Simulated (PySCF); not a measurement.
# [NH4]+ (ammonium) at B3LYP/def2-TZVP

What is the vertical ionisation energy of [NH4]+ (ammonium) at B3LYP/def2-TZVP? Input form: a Python script.

The results are computed with PySCF 2.14.0.

### 1 The molecule

[NH4]+ has 5 atoms, charge +1, and is taken as a singlet. As SMILES, `[NH4+]`. Geometry: relaxed at GFN2-xTB.

Bond lengths: N1–H2 1.030 Å, N1–H3 1.029 Å, N1–H4 1.030 Å, N1–H5 1.030 Å. Angles: H2–N1–H3 109.5°, H2–N1–H4 109.4°, H2–N1–H5 109.5°, H3–N1–H4 109.5°, H3–N1–H5 109.4°, H4–N1–H5 109.5°.

### 2 A single-point energy at B3LYP/def2-TZVP

job.py reads:

```python
from pyscf import gto, dft

mol = gto.M(
    atom='''
N      0.000151     0.000094    -0.000019
H      0.861469    -0.851737     1.522458
H     -1.847963     0.411091     0.447015
H      0.045505    -1.204417    -1.527314
H      0.940857     1.644969    -0.442139
''',
    verbose=4,
    basis='def2-tzvp',
    max_memory=1860,
    unit='bohr',
    charge=1,
)

myscf = dft.RKS(mol, xc='b3lyp')
myscf.conv_tol = 1e-10
myscf.grids.level = 1
myscf.kernel()
if not myscf.converged:
    myscf = myscf.newton().run(myscf.mo_coeff, myscf.mo_occ)

e_final = myscf.e_tot
print(f'total energy: {e_final:.8f} hartree')
```

The run is started by

```sh
$ OMP_NUM_THREADS=1 python job.py
```

The program printed:

```text
PySCF version 2.14.0

[INPUT] num. atoms = 5
[INPUT] num. electrons = 10
[INPUT] charge = 1
[INPUT] spin (= nelec alpha-beta = 2S) = 0
[INPUT] symmetry False subgroup None
[INPUT] Mole.unit = bohr
[INPUT] Symbol           X                Y                Z      unit          X                Y                Z       unit  Magmom
[INPUT]  1 N      0.000079905759   0.000049742658  -0.000010054367 AA    0.000151000000   0.000094000000  -0.000019000000 Bohr   0.0
[INPUT]  2 H      0.455869762714  -0.450719810097   0.805650078183 AA    0.861469000000  -0.851737000000   1.522458000000 Bohr   0.0
[INPUT]  3 H     -0.977899906223   0.217539988814   0.236550150939 AA   -1.847963000000   0.411091000000   0.447015000000 Bohr   0.0
[INPUT]  4 H      0.024080208983  -0.637350028845  -0.808219762719 AA    0.045505000000  -1.204417000000  -1.527314000000 Bohr   0.0
[INPUT]  5 H      0.497880083135   0.870480107470  -0.233969882859 AA    0.940857000000   1.644969000000  -0.442139000000 Bohr   0.0

nuclear repulsion = 16.2800326474841
number of shells = 27
number of NR pGTOs = 78
number of NR cGTOs = 55
basis = def2-tzvp
ecp = {}

******** <class 'pyscf.dft.rks.RKS'> ********
method = RKS
initial guess = minao
damping factor = 0
level_shift factor = 0
DIIS = <class 'pyscf.scf.diis.CDIIS'>
diis_start_cycle = 1
diis_space = 8
diis_damp = 0
SCF conv_tol = 1e-10
SCF conv_tol_grad = None
SCF max_cycles = 50
direct_scf = True
direct_scf_tol = 1e-13
XC library pyscf.dft.libxc version 7.0.0
    S. Lehtola, C. Steigemann, M. J.T. Oliveira, and M. A.L. Marques.,  SoftwareX 7, 1–5 (2018)
XC functionals = b3lyp
    P. J. Stephens, F. J. Devlin, C. F. Chabalowski, and M. J. Frisch.,  J. Phys. Chem. 98, 11623 (1994)
radial grids:
    Treutler-Ahlrichs [JCP 102, 346 (1995); DOI:10.1063/1.469408] (M4) radial grids

becke partition: Becke, JCP 88, 2547 (1988); DOI:10.1063/1.454033
pruning grids: <function nwchem_prune>
grids dens level: 1
symmetrized grids: False
atomic radii adjust function: <function treutler_atomic_radii_adjust>
small_rho_cutoff = 0
Set gradient conv threshold to 1e-05
Initial guess from minao.
tot grids = 15008
init E= -57.1450581515315
  HOMO = -0.528571370455776  LUMO = -0.0200755168073137  gap/eV = 13.83688
cycle= 1 E= -56.9194151675119  delta_E= 0.226  |g|= 0.119  |ddm|= 1.17
  HOMO = -0.831931058796401  LUMO = -0.238772546204881  gap/eV = 16.14067
cycle= 2 E= -56.9237136525116  delta_E= -0.0043  |g|= 0.0236  |ddm|= 0.148
  HOMO = -0.828165450121552  LUMO = -0.235149515482764  gap/eV = 16.13679
cycle= 3 E= -56.9237182209887  delta_E= -4.57e-06  |g|= 0.0202  |ddm|= 0.0171
  HOMO = -0.823999932194805  LUMO = -0.233709743007338  gap/eV = 16.06261
cycle= 4 E= -56.9237939325827  delta_E= -7.57e-05  |g|= 0.00208  |ddm|= 0.00884
  HOMO = -0.824385681770905  LUMO = -0.233797682630524  gap/eV = 16.07072
cycle= 5 E= -56.9237947757491  delta_E= -8.43e-07  |g|= 4.49e-05  |ddm|= 0.000849
  HOMO = -0.824370775172471  LUMO = -0.23378922472714  gap/eV = 16.07054
cycle= 6 E= -56.9237947761805  delta_E= -4.31e-10  |g|= 8.78e-07  |ddm|= 3.79e-05
  HOMO = -0.824370986421083  LUMO = -0.233789330649529  gap/eV = 16.07055
cycle= 7 E= -56.9237947761809  delta_E= -3.69e-13  |g|= 1.23e-07  |ddm|= 6.16e-07
  HOMO = -0.824370999657314  LUMO = -0.233789339588448  gap/eV = 16.07055
Extra cycle  E= -56.9237947761806  delta_E= 2.56e-13  |g|= 8.28e-08  |ddm|= 9.82e-08
converged SCF energy = -56.9237947761806
total energy: -56.92379478 hartree
```

Run time: 1.1 s. Hardware: 1 thread of Arm Neoverse V1, shared host; peak memory 0.15 GiB.

### 3 Doublet [NH4]2+ at the same level

run.py reads:

```python
from pyscf import gto, dft

system = gto.M(
    atom='''
N      0.000151     0.000094    -0.000019
H      0.861469    -0.851737     1.522458
H     -1.847963     0.411091     0.447015
H      0.045505    -1.204417    -1.527314
H      0.940857     1.644969    -0.442139
''',
    basis='def2-tzvp',
    charge=2,
    verbose=3,
    unit='bohr',
    spin=1,
    max_memory=1860,
)

ks = dft.UKS(system, xc='b3lyp')
ks.conv_tol = 1e-10
ks.grids.level = 1
ks.kernel()
if not ks.converged:
    ks = ks.newton().run(ks.mo_coeff, ks.mo_occ)

e_tot = ks.e_tot
print('E(%s) = %.9f' % ('B3LYP', e_tot))
```

The run is started by

```sh
$ OMP_NUM_THREADS=1 python run.py
```

The program printed:

```text
WARN: HOMO -0.528571370455777 >= LUMO -0.528571370455778

converged SCF energy = -55.9510834348006  <S^2> = 0.75186168  2S+1 = 2.0018608
E(B3LYP) = -55.951083435
```

Run time: 2.1 s. Hardware: 1 thread of Arm Neoverse V1, shared host; peak memory 0.16 GiB.

### 4 Summary of results

Level: B3LYP/def2-TZVP.

| quantity | value |
| --- | --- |
| singlet [NH4]+: total energy | -56.92379 Eh |
| singlet [NH4]+: HOMO energy | -22.43 eV |
| singlet [NH4]+: LUMO energy | -6.36 eV |
| singlet [NH4]+: HOMO–LUMO gap | 16.07 eV |
| doublet [NH4]2+: total energy | -55.95108 Eh |
| doublet [NH4]2+: HOMO energy (highest over α and β) | -33.76 eV |
| doublet [NH4]2+: LUMO energy (lowest over α and β) | -30.51 eV |
| doublet [NH4]2+: ⟨S²⟩ | 0.752 |
| vertical ionisation energy (to the doublet dication) | 26.469 eV |

What this shows: The vertical ionisation energy comes to 26.47 eV (610 kcal/mol). −ε(HOMO) before ionisation, 22.43 eV, is 4.04 eV below this ionisation energy. Mulliken charges (singlet [NH4]+) run from -0.39 on N1 to +0.35 on H4. Mulliken charges (doublet [NH4]2+) run from -0.02 on N1 to +0.51 on H2; they depend strongly on the basis.
